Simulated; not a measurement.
# CHB (triplet): trial inputs and their diagnosis at distance B1–H3 = 2.539 Å, part 2 of 2

Gaussian basis; the settings change from run to run. The steps go on from the part before.

## (4) Try 3

File in.yaml:

```yaml
crystal:
  periodic: [false, false, false]
  atoms:
    - {symbol: B, position_ang: [0.000000, 0.000000, -0.363360]}
    - {symbol: C, position_ang: [0.000000, 0.000000, -1.812279]}
    - {symbol: H, position_ang: [0.000000, 0.000000, 2.175640]}
basis:
  gaussian: {orbitals: 6-31G}
magnetization: {spin_polarized: false, initial_magnetization: 2}
hamiltonian: {xc: {name: PBE0}}
correlation: {method: ccsdt, electrons: valence, diis_vectors: 1}
scf: {lower_state_search: full}
output: {forces: true}
```

The run is started by

```
$ dft run in.yaml --threads 1 --pin off --events-out ev --progress --plain --max-ram 2393MiB
```

Log:

```text
Functional definition: PBE0
  name "PBE0"
  cite "Adamo & Barone, J. Chem. Phys. 110, 6158 (1999) doi:10.1063/1.478522"
  cite "Perdew, Burke & Ernzerhof, Phys. Rev. Lett. 77, 3865 (1996) doi:10.1103/PhysRevLett.77.3865"
  parent pbe
  parameter a = 0.25
  parameter kappa = 0.804
  parameter beta = 0.06672455060314922
  exchange = (1 - a)*pbe_x(kappa = kappa, mu = beta*pi^2/3) + a*exact_x
  correlation = pbe_c(beta = beta)
447 factors; integrals over basis functions are off by at most 8.9e-8 eV
mean field evaluation 1: about -1708.5953 eV, gradient 3.4e1 eV
mean field evaluation 2: about -1708.5960 eV, gradient 3.4e1 eV
mean field evaluation 4: about -1713.5120 eV, gradient 1.7e1 eV
mean field evaluation 8: about -1715.1810 eV, gradient 7.4e0 eV
mean field evaluation 16: about -1715.5565 eV, gradient 6.0e-4 eV
mean field evaluation 32: about -1715.0170 eV, gradient 1.1e-5 eV
mean field evaluation 64: about -1707.2991 eV, gradient 1.0e1 eV
mean field evaluation 96: about -1710.1886 eV, gradient 2.5e1 eV
mean field evaluation 128: about -1715.5565 eV, gradient 2.3e-2 eV
mean field evaluation 160: about -1715.5565 eV, gradient 2.5e-3 eV
mean field evaluation 192: about -1707.4675 eV, gradient 3.1e1 eV
mean field -1715.55645545 eV, -63.0455368919 hartree, gradient 4.9e-6 eV, S^2 2.000000; 10 other end points of the search recorded, 0 dependent functions left out
mean field evaluation 224: about -1708.8359 eV, gradient 7.2e-2 eV
unrestricted determinant -1708.83542657 eV, -62.7985436360 hartree, S^2 2.9006
2 core orbitals not correlated: weight in the atoms' cores, before any rotation towards them, 1.000 or more for the frozen orbitals, at most 0.000 for the correlated occupied ones
reference -1706.18767324 eV, -62.7012404959 hartree; 5, 3 occupied and 13, 15 virtual orbitals, 447 factors
second order -3.95360168 eV of doubles, -0.26797283 eV of singles
cycle   1  -4.37684000 eV  change   -7.4e-1 eV  update   1.4e-1
cycle   2  -4.94820061 eV  change   -5.7e-1 eV  update   9.6e-2
cycle   3  -5.19050357 eV  change   -2.4e-1 eV  update   6.9e-2
cycle   4  -5.40958211 eV  change   -2.2e-1 eV  update   5.3e-2
cycle   5  -5.55857276 eV  change   -1.5e-1 eV  update   4.2e-2
cycle   6  -5.68156974 eV  change   -1.2e-1 eV  update   3.3e-2
cycle   7  -5.69800313 eV  change   -1.6e-2 eV  update   2.8e-2
cycle   8  -5.74794699 eV  change   -5.0e-2 eV  update   2.4e-2
cycle   9  -5.77555839 eV  change   -2.8e-2 eV  update   2.2e-2
cycle  10  -5.82338723 eV  change   -4.8e-2 eV  update   1.9e-2
cycle  11  -5.82014652 eV  change    3.2e-3 eV  update   1.6e-2
cycle  12  -5.83788188 eV  change   -1.8e-2 eV  update   1.4e-2
cycle  13  -5.84166532 eV  change   -3.8e-3 eV  update   1.3e-2
cycle  14  -5.86198439 eV  change   -2.0e-2 eV  update   1.2e-2
cycle  15  -5.85938248 eV  change    2.6e-3 eV  update   1.0e-2
cycle  16  -5.86941967 eV  change   -1.0e-2 eV  update   8.8e-3
cycle  17  -5.86943729 eV  change   -1.8e-5 eV  update   8.1e-3
cycle  18  -5.87896855 eV  change   -9.5e-3 eV  update   7.2e-3
cycle  19  -5.87812472 eV  change    8.4e-4 eV  update   6.5e-3
cycle  20  -5.88479187 eV  change   -6.7e-3 eV  update   5.5e-3
cycle  21  -5.88404977 eV  change    7.4e-4 eV  update   5.1e-3
cycle  22  -5.88875420 eV  change   -4.7e-3 eV  update   4.5e-3
cycle  23  -5.88881207 eV  change   -5.8e-5 eV  update   4.2e-3
cycle  24  -5.89334037 eV  change   -4.5e-3 eV  update   3.6e-3
cycle  25  -5.89253360 eV  change    8.1e-4 eV  update   3.3e-3
cycle  26  -5.89506722 eV  change   -2.5e-3 eV  update   3.0e-3
cycle  27  -5.89533140 eV  change   -2.6e-4 eV  update   2.8e-3
cycle  28  -5.89758534 eV  change   -2.3e-3 eV  update   2.5e-3
cycle  29  -5.89751938 eV  change    6.6e-5 eV  update   2.4e-3
cycle  30  -5.89956149 eV  change   -2.0e-3 eV  update   2.2e-3
cycle  31  -5.89948522 eV  change    7.6e-5 eV  update   2.1e-3
cycle  32  -5.90108975 eV  change   -1.6e-3 eV  update   1.9e-3
cycle  33  -5.90093496 eV  change    1.5e-4 eV  update   1.9e-3
cycle  34  -5.90207264 eV  change   -1.1e-3 eV  update   1.8e-3
cycle  35  -5.90218114 eV  change   -1.1e-4 eV  update   1.7e-3
cycle  36  -5.90338535 eV  change   -1.2e-3 eV  update   1.6e-3
cycle  37  -5.90318315 eV  change    2.0e-4 eV  update   1.6e-3
cycle  38  -5.90390084 eV  change   -7.2e-4 eV  update   1.5e-3
cycle  39  -5.90396199 eV  change   -6.1e-5 eV  update   1.5e-3
cycle  40  -5.90490461 eV  change   -9.4e-4 eV  update   1.4e-3
cycle  41  -5.90468204 eV  change    2.2e-4 eV  update   1.4e-3
cycle  42  -5.90523445 eV  change   -5.5e-4 eV  update   1.3e-3
cycle  43  -5.90519002 eV  change    4.4e-5 eV  update   1.3e-3
cycle  44  -5.90589113 eV  change   -7.0e-4 eV  update   1.3e-3
cycle  45  -5.90568313 eV  change    2.1e-4 eV  update   1.2e-3
cycle  46  -5.90619382 eV  change   -5.1e-4 eV  update   1.2e-3
cycle  47  -5.90606627 eV  change    1.3e-4 eV  update   1.2e-3
cycle  48  -5.90655077 eV  change   -4.8e-4 eV  update   1.1e-3
cycle  49  -5.90637473 eV  change    1.8e-4 eV  update   1.1e-3
cycle  50  -5.90687922 eV  change   -5.0e-4 eV  update   1.1e-3
cycle  51  -5.90668417 eV  change    2.0e-4 eV  update   1.0e-3
cycle  52  -5.90703847 eV  change   -3.5e-4 eV  update   1.0e-3
cycle  53  -5.90688930 eV  change    1.5e-4 eV  update   9.9e-4
cycle  54  -5.90735707 eV  change   -4.7e-4 eV  update   9.6e-4
cycle  55  -5.90712281 eV  change    2.3e-4 eV  update   9.3e-4
cycle  56  -5.90743372 eV  change   -3.1e-4 eV  update   9.1e-4
cycle  57  -5.90729829 eV  change    1.4e-4 eV  update   8.8e-4
cycle  58  -5.90768038 eV  change   -3.8e-4 eV  update   8.6e-4
cycle  59  -5.90745464 eV  change    2.3e-4 eV  update   8.3e-4
cycle  60  -5.90776542 eV  change   -3.1e-4 eV  update   8.0e-4
cycle  61  -5.90762506 eV  change    1.4e-4 eV  update   7.8e-4
cycle  62  -5.90790913 eV  change   -2.8e-4 eV  update   7.6e-4
cycle  63  -5.90772593 eV  change    1.8e-4 eV  update   7.4e-4
cycle  64  -5.90803833 eV  change   -3.1e-4 eV  update   7.1e-4
cycle  65  -5.90787791 eV  change    1.6e-4 eV  update   6.9e-4
cycle  66  -5.90809678 eV  change   -2.2e-4 eV  update   6.7e-4
cycle  67  -5.90795937 eV  change    1.4e-4 eV  update   6.5e-4
cycle  68  -5.90824940 eV  change   -2.9e-4 eV  update   6.3e-4
cycle  69  -5.90807476 eV  change    1.7e-4 eV  update   6.1e-4
cycle  70  -5.90827158 eV  change   -2.0e-4 eV  update   5.9e-4
cycle  71  -5.90816331 eV  change    1.1e-4 eV  update   5.8e-4
cycle  72  -5.90840267 eV  change   -2.4e-4 eV  update   5.6e-4
cycle  73  -5.90823894 eV  change    1.6e-4 eV  update   5.4e-4
cycle  74  -5.90843705 eV  change   -2.0e-4 eV  update   5.2e-4
cycle  75  -5.90833626 eV  change    1.0e-4 eV  update   5.1e-4
cycle  76  -5.90851690 eV  change   -1.8e-4 eV  update   5.0e-4
cycle  77  -5.90838547 eV  change    1.3e-4 eV  update   4.8e-4
cycle  78  -5.90858469 eV  change   -2.0e-4 eV  update   4.6e-4
cycle  79  -5.90847604 eV  change    1.1e-4 eV  update   4.5e-4
cycle  80  -5.90861616 eV  change   -1.4e-4 eV  update   4.4e-4
cycle  81  -5.90851947 eV  change    9.7e-5 eV  update   4.2e-4
cycle  82  -5.90870486 eV  change   -1.9e-4 eV  update   4.1e-4
cycle  83  -5.90858883 eV  change    1.2e-4 eV  update   4.0e-4
cycle  84  -5.90871456 eV  change   -1.3e-4 eV  update   3.9e-4
cycle  85  -5.90864079 eV  change    7.4e-5 eV  update   3.7e-4
cycle  86  -5.90879487 eV  change   -1.5e-4 eV  update   3.6e-4
cycle  87  -5.90868601 eV  change    1.1e-4 eV  update   3.5e-4
cycle  88  -5.90881241 eV  change   -1.3e-4 eV  update   3.4e-4
cycle  89  -5.90874604 eV  change    6.6e-5 eV  update   3.3e-4
cycle  90  -5.90886301 eV  change   -1.2e-4 eV  update   3.2e-4
cycle  91  -5.90877522 eV  change    8.8e-5 eV  update   3.1e-4
cycle  92  -5.90890262 eV  change   -1.3e-4 eV  update   3.0e-4
cycle  93  -5.90883244 eV  change    7.0e-5 eV  update   2.9e-4
cycle  94  -5.90892288 eV  change   -9.0e-5 eV  update   2.8e-4
cycle  95  -5.90885844 eV  change    6.4e-5 eV  update   2.7e-4
cycle  96  -5.90897764 eV  change   -1.2e-4 eV  update   2.7e-4
cycle  97  -5.90890280 eV  change    7.5e-5 eV  update   2.6e-4
cycle  98  -5.90898326 eV  change   -8.0e-5 eV  update   2.5e-4
cycle  99  -5.90893475 eV  change    4.9e-5 eV  update   2.4e-4
cycle 100  -5.90903457 eV  change   -1.0e-4 eV  update   2.3e-4
cycle 101  -5.90896377 eV  change    7.1e-5 eV  update   2.3e-4
cycle 102  -5.90904437 eV  change   -8.1e-5 eV  update   2.2e-4
cycle 103  -5.90900157 eV  change    4.3e-5 eV  update   2.1e-4
cycle 104  -5.90907769 eV  change   -7.6e-5 eV  update   2.1e-4
cycle 105  -5.90902010 eV  change    5.8e-5 eV  update   2.0e-4
cycle 106  -5.90910156 eV  change   -8.1e-5 eV  update   1.9e-4
cycle 107  -5.90905680 eV  change    4.5e-5 eV  update   1.9e-4
cycle 108  -5.90911535 eV  change   -5.9e-5 eV  update   1.8e-4
cycle 109  -5.90907298 eV  change    4.2e-5 eV  update   1.8e-4
cycle 110  -5.90914970 eV  change   -7.7e-5 eV  update   1.7e-4
cycle 111  -5.90910182 eV  change    4.8e-5 eV  update   1.6e-4
cycle 112  -5.90915335 eV  change   -5.2e-5 eV  update   1.6e-4
cycle 113  -5.90912172 eV  change    3.2e-5 eV  update   1.6e-4
cycle 114  -5.90918649 eV  change   -6.5e-5 eV  update   1.5e-4
cycle 115  -5.90914074 eV  change    4.6e-5 eV  update   1.5e-4
cycle 116  -5.90919213 eV  change   -5.1e-5 eV  update   1.4e-4
cycle 117  -5.90916466 eV  change    2.7e-5 eV  update   1.4e-4
cycle 118  -5.90921427 eV  change   -5.0e-5 eV  update   1.3e-4
cycle 119  -5.90917668 eV  change    3.8e-5 eV  update   1.3e-4
cycle 120  -5.90922875 eV  change   -5.2e-5 eV  update   1.2e-4
cycle 121  -5.90920030 eV  change    2.8e-5 eV  update   1.2e-4
cycle 122  -5.90923826 eV  change   -3.8e-5 eV  update   1.2e-4
cycle 123  -5.90921050 eV  change    2.8e-5 eV  update   1.1e-4
cycle 124  -5.90925987 eV  change   -4.9e-5 eV  update   1.1e-4
cycle 125  -5.90922933 eV  change    3.1e-5 eV  update   1.1e-4
cycle 126  -5.90926236 eV  change   -3.3e-5 eV  update   1.0e-4
cycle 127  -5.90924177 eV  change    2.1e-5 eV  update   1.0e-4
cycle 128  -5.90928380 eV  change   -4.2e-5 eV  update   9.7e-5
cycle 129  -5.90925431 eV  change    2.9e-5 eV  update   9.4e-5
cycle 130  -5.90928707 eV  change   -3.3e-5 eV  update   9.1e-5
cycle 131  -5.90926945 eV  change    1.8e-5 eV  update   8.8e-5
cycle 132  -5.90930180 eV  change   -3.2e-5 eV  update   8.6e-5
cycle 133  -5.90927731 eV  change    2.4e-5 eV  update   8.3e-5
cycle 134  -5.90931058 eV  change   -3.3e-5 eV  update   8.0e-5
cycle 135  -5.90929251 eV  change    1.8e-5 eV  update   7.8e-5
cycle 136  -5.90931716 eV  change   -2.5e-5 eV  update   7.6e-5
cycle 137  -5.90929898 eV  change    1.8e-5 eV  update   7.3e-5
cycle 138  -5.90933073 eV  change   -3.2e-5 eV  update   7.1e-5
cycle 139  -5.90931128 eV  change    1.9e-5 eV  update   6.8e-5
cycle 140  -5.90933247 eV  change   -2.1e-5 eV  update   6.7e-5
cycle 141  -5.90931907 eV  change    1.3e-5 eV  update   6.5e-5
cycle 142  -5.90934633 eV  change   -2.7e-5 eV  update   6.3e-5
cycle 143  -5.90932734 eV  change    1.9e-5 eV  update   6.0e-5
cycle 144  -5.90934823 eV  change   -2.1e-5 eV  update   5.9e-5
cycle 145  -5.90933692 eV  change    1.1e-5 eV  update   5.7e-5
cycle 146  -5.90935803 eV  change   -2.1e-5 eV  update   5.5e-5
cycle 147  -5.90934209 eV  change    1.6e-5 eV  update   5.3e-5
cycle 148  -5.90936334 eV  change   -2.1e-5 eV  update   5.2e-5
cycle 149  -5.90935186 eV  change    1.1e-5 eV  update   5.0e-5
cycle 150  -5.90936787 eV  change   -1.6e-5 eV  update   4.9e-5
cycle 151  -5.90935598 eV  change    1.2e-5 eV  update   4.7e-5
cycle 152  -5.90937639 eV  change   -2.0e-5 eV  update   4.6e-5
cycle 153  -5.90936401 eV  change    1.2e-5 eV  update   4.4e-5
cycle 154  -5.90937762 eV  change   -1.4e-5 eV  update   4.3e-5
cycle 155  -5.90936888 eV  change    8.7e-6 eV  update   4.2e-5
cycle 156  -5.90938656 eV  change   -1.8e-5 eV  update   4.0e-5
cycle 157  -5.90937435 eV  change    1.2e-5 eV  update   3.9e-5
cycle 158  -5.90938766 eV  change   -1.3e-5 eV  update   3.8e-5
cycle 159  -5.90938040 eV  change    7.3e-6 eV  update   3.7e-5
cycle 160  -5.90939417 eV  change   -1.4e-5 eV  update   3.6e-5
cycle 161  -5.90938381 eV  change    1.0e-5 eV  update   3.4e-5
cycle 162  -5.90939737 eV  change   -1.4e-5 eV  update   3.3e-5
cycle 163  -5.90939008 eV  change    7.3e-6 eV  update   3.2e-5
cycle 164  -5.90940049 eV  change   -1.0e-5 eV  update   3.1e-5
cycle 165  -5.90939271 eV  change    7.8e-6 eV  update   3.0e-5
cycle 166  -5.90940582 eV  change   -1.3e-5 eV  update   2.9e-5
cycle 167  -5.90939795 eV  change    7.9e-6 eV  update   2.8e-5
cycle 168  -5.90940670 eV  change   -8.7e-6 eV  update   2.8e-5
cycle 169  -5.90940100 eV  change    5.7e-6 eV  update   2.7e-5
cycle 170  -5.90941245 eV  change   -1.1e-5 eV  update   2.6e-5
cycle 171  -5.90940461 eV  change    7.8e-6 eV  update   2.5e-5
cycle 172  -5.90941310 eV  change   -8.5e-6 eV  update   2.4e-5
cycle 173  -5.90940843 eV  change    4.7e-6 eV  update   2.4e-5
cycle 174  -5.90941741 eV  change   -9.0e-6 eV  update   2.3e-5
cycle 175  -5.90941068 eV  change    6.7e-6 eV  update   2.2e-5
cycle 176  -5.90941933 eV  change   -8.7e-6 eV  update   2.1e-5
cycle 177  -5.90941470 eV  change    4.6e-6 eV  update   2.1e-5
cycle 178  -5.90942148 eV  change   -6.8e-6 eV  update   2.0e-5
cycle 179  -5.90941639 eV  change    5.1e-6 eV  update   2.0e-5
cycle 180  -5.90942481 eV  change   -8.4e-6 eV  update   1.9e-5
cycle 181  -5.90941980 eV  change    5.0e-6 eV  update   1.8e-5
cycle 182  -5.90942543 eV  change   -5.6e-6 eV  update   1.8e-5
cycle 183  -5.90942171 eV  change    3.7e-6 eV  update   1.7e-5
cycle 184  -5.90942913 eV  change   -7.4e-6 eV  update   1.7e-5
cycle 185  -5.90942410 eV  change    5.0e-6 eV  update   1.6e-5
cycle 186  -5.90942951 eV  change   -5.4e-6 eV  update   1.6e-5
cycle 187  -5.90942650 eV  change    3.0e-6 eV  update   1.5e-5
cycle 188  -5.90943236 eV  change   -5.9e-6 eV  update   1.5e-5
cycle 189  -5.90942799 eV  change    4.4e-6 eV  update   1.4e-5
cycle 190  -5.90943351 eV  change   -5.5e-6 eV  update   1.4e-5
cycle 191  -5.90943057 eV  change    2.9e-6 eV  update   1.3e-5
cycle 192  -5.90943498 eV  change   -4.4e-6 eV  update   1.3e-5
cycle 193  -5.90943165 eV  change    3.3e-6 eV  update   1.3e-5
cycle 194  -5.90943705 eV  change   -5.4e-6 eV  update   1.2e-5
cycle 195  -5.90943387 eV  change    3.2e-6 eV  update   1.2e-5
cycle 196  -5.90943749 eV  change   -3.6e-6 eV  update   1.2e-5
cycle 197  -5.90943507 eV  change    2.4e-6 eV  update   1.1e-5
cycle 198  -5.90943987 eV  change   -4.8e-6 eV  update   1.1e-5
cycle 199  -5.90943664 eV  change    3.2e-6 eV  update   1.0e-5
cycle 200  -5.90944010 eV  change   -3.5e-6 eV  update   1.0e-5
cycle 201  -5.90943816 eV  change    1.9e-6 eV  update   9.8e-6
cycle 202  -5.90944197 eV  change   -3.8e-6 eV  update   9.6e-6
cycle 203  -5.90943914 eV  change    2.8e-6 eV  update   9.2e-6
cycle 204  -5.90944266 eV  change   -3.5e-6 eV  update   8.9e-6
cycle 205  -5.90944079 eV  change    1.9e-6 eV  update   8.6e-6
cycle 206  -5.90944366 eV  change   -2.9e-6 eV  update   8.4e-6
cycle 207  -5.90944149 eV  change    2.2e-6 eV  update   8.1e-6
cycle 208  -5.90944495 eV  change   -3.5e-6 eV  update   7.9e-6
cycle 209  -5.90944293 eV  change    2.0e-6 eV  update   7.6e-6
cycle 210  -5.90944527 eV  change   -2.3e-6 eV  update   7.4e-6
cycle 211  -5.90944368 eV  change    1.6e-6 eV  update   7.2e-6
cycle 212  -5.90944679 eV  change   -3.1e-6 eV  update   7.0e-6
cycle 213  -5.90944472 eV  change    2.1e-6 eV  update   6.7e-6
cycle 214  -5.90944693 eV  change   -2.2e-6 eV  update   6.5e-6
cycle 215  -5.90944567 eV  change    1.3e-6 eV  update   6.3e-6
cycle 216  -5.90944816 eV  change   -2.5e-6 eV  update   6.2e-6
cycle 217  -5.90944632 eV  change    1.8e-6 eV  update   5.9e-6
cycle 218  -5.90944857 eV  change   -2.2e-6 eV  update   5.8e-6
cycle 219  -5.90944738 eV  change    1.2e-6 eV  update   5.6e-6
cycle 220  -5.90944925 eV  change   -1.9e-6 eV  update   5.4e-6
cycle 221  -5.90944783 eV  change    1.4e-6 eV  update   5.3e-6
cycle 222  -5.90945005 eV  change   -2.2e-6 eV  update   5.1e-6
cycle 223  -5.90944877 eV  change    1.3e-6 eV  update   4.9e-6
cycle 224  -5.90945027 eV  change   -1.5e-6 eV  update   4.8e-6
cycle 225  -5.90944924 eV  change    1.0e-6 eV  update   4.6e-6
cycle 226  -5.90945125 eV  change   -2.0e-6 eV  update   4.5e-6
cycle 227  -5.90944992 eV  change    1.3e-6 eV  update   4.3e-6
cycle 228  -5.90945133 eV  change   -1.4e-6 eV  update   4.2e-6
cycle 229  -5.90945052 eV  change    8.1e-7 eV  update   4.1e-6
cycle 230  -5.90945214 eV  change   -1.6e-6 eV  update   4.0e-6
cycle 231  -5.90945095 eV  change    1.2e-6 eV  update   3.8e-6
cycle 232  -5.90945238 eV  change   -1.4e-6 eV  update   3.7e-6
cycle 233  -5.90945163 eV  change    7.6e-7 eV  update   3.6e-6
cycle 234  -5.90945285 eV  change   -1.2e-6 eV  update   3.5e-6
cycle 235  -5.90945192 eV  change    9.3e-7 eV  update   3.4e-6
cycle 236  -5.90945334 eV  change   -1.4e-6 eV  update   3.3e-6
cycle 237  -5.90945253 eV  change    8.1e-7 eV  update   3.2e-6
cycle 238  -5.90945350 eV  change   -9.7e-7 eV  update   3.1e-6
cycle 239  -5.90945282 eV  change    6.8e-7 eV  update   3.0e-6
cycle 240  -5.90945412 eV  change   -1.3e-6 eV  update   2.9e-6
cycle 241  -5.90945327 eV  change    8.5e-7 eV  update   2.8e-6
cycle 242  -5.90945417 eV  change   -9.0e-7 eV  update   2.7e-6
cycle 243  -5.90945365 eV  change    5.2e-7 eV  update   2.6e-6
cycle 244  -5.90945470 eV  change   -1.1e-6 eV  update   2.6e-6
cycle 245  -5.90945393 eV  change    7.7e-7 eV  update   2.5e-6
cycle 246  -5.90945485 eV  change   -9.1e-7 eV  update   2.4e-6
cycle 247  -5.90945436 eV  change    4.8e-7 eV  update   2.3e-6
cycle 248  -5.90945516 eV  change   -8.0e-7 eV  update   2.3e-6
cycle 249  -5.90945455 eV  change    6.1e-7 eV  update   2.2e-6
cycle 250  -5.90945546 eV  change   -9.1e-7 eV  update   2.1e-6
cycle 251  -5.90945495 eV  change    5.2e-7 eV  update   2.0e-6
cycle 252  -5.90945558 eV  change   -6.3e-7 eV  update   2.0e-6
cycle 253  -5.90945513 eV  change    4.4e-7 eV  update   1.9e-6
cycle 254  -5.90945597 eV  change   -8.4e-7 eV  update   1.9e-6
cycle 255  -5.90945543 eV  change    5.4e-7 eV  update   1.8e-6
cycle 256  -5.90945600 eV  change   -5.7e-7 eV  update   1.7e-6
cycle 257  -5.90945567 eV  change    3.4e-7 eV  update   1.7e-6
cycle 258  -5.90945635 eV  change   -6.9e-7 eV  update   1.7e-6
cycle 259  -5.90945585 eV  change    5.0e-7 eV  update   1.6e-6
cycle 260  -5.90945644 eV  change   -5.8e-7 eV  update   1.5e-6
cycle 261  -5.90945613 eV  change    3.1e-7 eV  update   1.5e-6
cycle 262  -5.90945665 eV  change   -5.2e-7 eV  update   1.5e-6
cycle 263  -5.90945625 eV  change    4.0e-7 eV  update   1.4e-6
cycle 264  -5.90945683 eV  change   -5.8e-7 eV  update   1.4e-6
cycle 265  -5.90945651 eV  change    3.3e-7 eV  update   1.3e-6
cycle 266  -5.90945691 eV  change   -4.1e-7 eV  update   1.3e-6
cycle 267  -5.90945662 eV  change    2.9e-7 eV  update   1.2e-6
cycle 268  -5.90945716 eV  change   -5.4e-7 eV  update   1.2e-6
cycle 269  -5.90945682 eV  change    3.5e-7 eV  update   1.2e-6
cycle 270  -5.90945719 eV  change   -3.7e-7 eV  update   1.1e-6
cycle 271  -5.90945697 eV  change    2.2e-7 eV  update   1.1e-6
cycle 272  -5.90945741 eV  change   -4.5e-7 eV  update   1.1e-6
cycle 273  -5.90945709 eV  change    3.2e-7 eV  update   1.0e-6
cycle 274  -5.90945746 eV  change   -3.7e-7 eV  update   9.9e-7
cycle 275  -5.90945726 eV  change    2.0e-7 eV  update   9.6e-7
cycle 276  -5.90945760 eV  change   -3.4e-7 eV  update   9.4e-7
cycle 277  -5.90945735 eV  change    2.6e-7 eV  update   9.0e-7
cycle 278  -5.90945772 eV  change   -3.7e-7 eV  update   8.8e-7
cycle 279  -5.90945751 eV  change    2.1e-7 eV  update   8.5e-7
cycle 280  -5.90945777 eV  change   -2.6e-7 eV  update   8.3e-7
cycle 281  -5.90945758 eV  change    1.9e-7 eV  update   8.0e-7
cycle 282  -5.90945793 eV  change   -3.5e-7 eV  update   7.8e-7
cycle 283  -5.90945771 eV  change    2.2e-7 eV  update   7.5e-7
cycle 284  -5.90945795 eV  change   -2.4e-7 eV  update   7.3e-7
cycle 285  -5.90945781 eV  change    1.4e-7 eV  update   7.1e-7
cycle 286  -5.90945810 eV  change   -2.9e-7 eV  update   6.9e-7
cycle 287  -5.90945789 eV  change    2.1e-7 eV  update   6.6e-7
cycle 288  -5.90945812 eV  change   -2.4e-7 eV  update   6.4e-7
cycle 289  -5.90945800 eV  change    1.3e-7 eV  update   6.2e-7
cycle 290  -5.90945822 eV  change   -2.2e-7 eV  update   6.0e-7
cycle 291  -5.90945805 eV  change    1.7e-7 eV  update   5.8e-7
cycle 292  -5.90945829 eV  change   -2.4e-7 eV  update   5.6e-7
cycle 293  -5.90945816 eV  change    1.3e-7 eV  update   5.5e-7
cycle 294  -5.90945833 eV  change   -1.7e-7 eV  update   5.3e-7
cycle 295  -5.90945820 eV  change    1.2e-7 eV  update   5.2e-7
cycle 296  -5.90945843 eV  change   -2.2e-7 eV  update   5.0e-7
cycle 297  -5.90945829 eV  change    1.4e-7 eV  update   4.8e-7
cycle 298  -5.90945844 eV  change   -1.5e-7 eV  update   4.7e-7
cycle 299  -5.90945835 eV  change    9.2e-8 eV  update   4.5e-7
Error: not converged in 300 cycles: update norm 4.418e-7, energy change -1.885e-7 eV
```

Wall time 12 s (1 thread of Arm Neoverse V2, shared host).

**Diagnosis.** The run did not converge. It says: «not converged in 300 cycles: update norm 4.418e-7, energy change -1.885e-7 eV». 

## (5) How the runs ended

What follows sums up all 2 parts.

| try | level | ended | cause | time |
| --- | --- | --- | --- | --- |
| 1 | HF/cc-pVDZ | refused | the input holds a key that the program doesn't read here | 0.03 s |
| 2 | NEVPT2(4,4)/cc-pVDZ | refused | the list of states asked for (weights, spin or count) can't be met | 0.03 s |
| 3 | CCSDT/6-31G | not converged | not converged in 300 cycles: update norm 4.418e-7, energy change -1.885e-7 eV | 12 s |

2 refused, 1 not converged.
